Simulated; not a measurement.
# C₅H₈: a spread of methods and bases, part 2 of 2

Gaussian basis; the settings change from run to run.

**9. LC-wPBE/6-31++G****

Options: a grid of angular degree 47.

File in.yaml:

```yaml
crystal:
  periodic: [false, false, false]
  atoms:
    - {symbol: C, position_ang: [-1.819517, 0.662098, -1.412957]}
    - {symbol: C, position_ang: [-0.831801, 0.301686, -0.646300]}
    - {symbol: C, position_ang: [0.157772, -0.059605, 0.122214]}
    - {symbol: C, position_ang: [0.832641, 0.914093, 1.044201]}
    - {symbol: C, position_ang: [0.675331, -1.468762, 0.126507]}
    - {symbol: H, position_ang: [-2.850237, 0.600021, -1.075892]}
    - {symbol: H, position_ang: [-1.649065, 1.038076, -2.417668]}
    - {symbol: H, position_ang: [0.757408, 0.573193, 2.082103]}
    - {symbol: H, position_ang: [0.391776, 1.907776, 0.972860]}
    - {symbol: H, position_ang: [1.899318, 0.988313, 0.808010]}
    - {symbol: H, position_ang: [0.593850, -1.903188, 1.128380]}
    - {symbol: H, position_ang: [1.735905, -1.487606, -0.145415]}
    - {symbol: H, position_ang: [0.127216, -2.100993, -0.571144]}
basis:
  gaussian: {orbitals: "6-31++G**", final_grid: {core_spheres: 20, valence_spheres: 16, degree: 47}}
hamiltonian: {xc: {name: LC-wPBE}}
output: {forces: true}
```

Launch:

```
$ dft run in.yaml --threads 4 --pin off --events-out ev --progress --plain --max-ram 10444MiB
```

Output, shortened:

```text
Functional definition: LC-wPBE
  name "LC-wPBE"
  cite "Vydrov & Scuseria, J. Chem. Phys. 125, 234109 (2006) doi:10.1063/1.2409292"
  cite "Heyd & Scuseria, J. Chem. Phys. 120, 7274 (2004) doi:10.1063/1.1668634"
  cite "Ernzerhof & Perdew, J. Chem. Phys. 109, 3313 (1998) doi:10.1063/1.476928"
  cite "Perdew, Burke & Ernzerhof, Phys. Rev. Lett. 77, 3865 (1996) doi:10.1103/PhysRevLett.77.3865"
  parent pbe
[...]
1458 factors; their error is unknown
526 factors; integrals over basis functions are off by at most 1.6e-5 eV
[...]
mean field -5310.78127564 eV, -195.1676121028 hartree, gradient 2.5e-5 eV, S^2 0.000000; 0 other end points of the search recorded, 0 dependent functions left out
[...]
reference -5310.78127565 eV, -195.1676121034 hartree; 19, 19 occupied and 124, 124 virtual orbitals, 1458 factors
Total energy: -5310.78127565 eV, -195.1676121034 hartree
[...]
Atom 3 at     0.832641     0.914093     1.044201 Å, force     0.105966     0.050134     0.112385 eV/Å
Atom 4 at     0.675331    -1.468762     0.126507 Å, force     0.095475    -0.123703     0.044503 eV/Å
Atom 5 at    -2.850237     0.600021    -1.075892 Å, force    -0.011549    -0.010015     0.029104 eV/Å
Atom 6 at    -1.649065     1.038076    -2.417668 Å, force     0.028626     0.003710    -0.015772 eV/Å
Atom 7 at     0.757408     0.573193     2.082103 Å, force    -0.015901     0.006042    -0.002228 eV/Å
Atom 8 at     0.391776     1.907776     0.972860 Å, force    -0.008755     0.040429     0.005283 eV/Å
Atom 9 at     1.899318     0.988313     0.808010 Å, force    -0.006426     0.009392    -0.013163 eV/Å
Atom 10 at     0.593850    -1.903188     1.128380 Å, force    -0.016639    -0.000853    -0.004973 eV/Å
Atom 11 at     1.735905    -1.487606    -0.145415 Å, force    -0.007116     0.002300    -0.015821 eV/Å
Atom 12 at     0.127216    -2.100993    -0.571144 Å, force    -0.013418    -0.032244    -0.022623 eV/Å
Dipole moment:     0.097367    -0.035595     0.075742 e Å
```

Wall time 3.8 s (4 threads of Arm Neoverse V1, shared host).

Largest force 0.317 eV/Å, dipole 0.62 D.

**10. PBE-QIDH/6-31++G****

Options: a point charge of -1.00 e beside it, the search for lower states set to full.

Changes to in.yaml since step 9:

```diff
@@ -17,4 +17,5 @@
 basis:
-  gaussian: {orbitals: "6-31++G**", final_grid: {core_spheres: 20, valence_spheres: 16, degree: 47}}
-hamiltonian: {xc: {name: LC-wPBE}}
+  gaussian: {orbitals: "6-31++G**", point_charges: [{charge: -1.00, position_ang: [5.305, 0.079, -0.748]}]}
+hamiltonian: {xc: {name: PBE-QIDH}}
+scf: {lower_state_search: full}
 output: {forces: true}
```

Launched as before.

Output, shortened:

```text
Functional definition: PBE-QIDH
  name "PBE-QIDH"
  cite "Brémond, Sancho-García, Pérez-Jiménez & Adamo, J. Chem. Phys. 141, 031101 (2014) doi:10.1063/1.4890314"
  cite "Perdew, Burke & Ernzerhof, Phys. Rev. Lett. 77, 3865 (1996) doi:10.1103/PhysRevLett.77.3865"
[...]
1294 factors; integrals over basis functions are off by at most 1.3e-3 eV
[...]
mean field -5298.66930908 eV, -194.7225055418 hartree, gradient 3.7e-6 eV, S^2 0.000000; 0 other end points of the search recorded, 0 dependent functions left out
5 core orbitals not correlated: weight in the atoms' cores, before any rotation towards them, 1.000 or more for the frozen orbitals, at most 0.000 for the correlated occupied ones
reference -5298.66934142 eV, -194.7225067300 hartree; 14, 14 occupied and 124, 124 virtual orbitals, 1294 factors
second order -21.40707305 eV of doubles, -0.00000000 eV of singles
[...]
Atom 3 at     0.832641     0.914093     1.044201 Å, force     0.249122     0.114665     0.094155 eV/Å
Atom 4 at     0.675331    -1.468762     0.126507 Å, force     0.223936    -0.176703    -0.019472 eV/Å
Atom 5 at    -2.850237     0.600021    -1.075892 Å, force     0.109327     0.011081    -0.045989 eV/Å
Atom 6 at    -1.649065     1.038076    -2.417668 Å, force    -0.020513    -0.044844     0.122274 eV/Å
Atom 7 at     0.757408     0.573193     2.082103 Å, force    -0.027843     0.004278    -0.127167 eV/Å
Atom 8 at     0.391776     1.907776     0.972860 Å, force     0.004771    -0.090437    -0.006889 eV/Å
Atom 9 at     1.899318     0.988313     0.808010 Å, force    -0.140614    -0.061944    -0.029428 eV/Å
Atom 10 at     0.593850    -1.903188     1.128380 Å, force    -0.020625     0.084859    -0.097141 eV/Å
Atom 11 at     1.735905    -1.487606    -0.145415 Å, force    -0.137258     0.085240     0.031235 eV/Å
Atom 12 at     0.127216    -2.100993    -0.571144 Å, force     0.013938     0.068189     0.054242 eV/Å
Dipole moment:     0.406785    -0.061265     0.105073 e Å
```

It took 8 s on 4 threads of Arm Neoverse V1, shared host.

Largest force 0.718 eV/Å, dipole 2.04 D.

**11. All runs side by side**

| level | charge | multiplicity | geometry | functions | energy (eV) | time |
| --- | --- | --- | --- | --- | --- | --- |
| PBE-QIDH/cc-pVDZ | 1 | 2 | shaken | 110 | -5293.134 | 5.5 s |
| PBE-QIDH/def2-TZVPP | 0 | 1 | relaxed, point charge | 267 | -5308.491 | 6 s |
| wPBEh/cc-pVTZ | 0 | 3 | relaxed | 262 | -5305.232 | 39 s |
| MP2/def2-TZVPD | -1 | 2 | scaled | 257 | -5286.024 | 2.3 min |
| revPBE/pcseg-2 | 0 | 1 | relaxed | 262 | -5314.574 | 4.3 s |
| r2SCAN/6-31G | 0 | 1 | shaken | 61 | -5308.831 | 1.6 s |
| RPBE/pcseg-2 | -1 | 2 | shaken | 262 | -5315.752 | 22 s |
| LC-wPBE/6-31++G** | 0 | 1 | relaxed | 143 | -5310.781 | 3.8 s |
| PBE-QIDH/6-31++G** | 0 | 1 | relaxed, point charge | 143 | -5305.805 | 8 s |

**12. Outcome**

The summary covers parts 1 to 2.

| quantity | value |
| --- | --- |
| runs | 9 |
| quickest | r2SCAN/6-31G, 1.6 s |
| slowest | MP2/def2-TZVPD, 2.3 min |
| spread of total energies, same state and geometry | 3.8 eV |
| dipole, same state and geometry | 0.62 to 0.64 D |

Run time spans a factor of 82, from r2SCAN/6-31G to MP2/def2-TZVPD. The jobs differ in tasks and options as well as level. Total energies at one charge and spin differ by 4 eV between levels, so only differences within one level mean anything. At the PBE0-D4/def2-TZVP geometry and in the same state, runs without warnings or point charges leave forces up to 0.49 eV/Å (revPBE/pcseg-2), against 6.8 eV/Å where the atoms were moved.
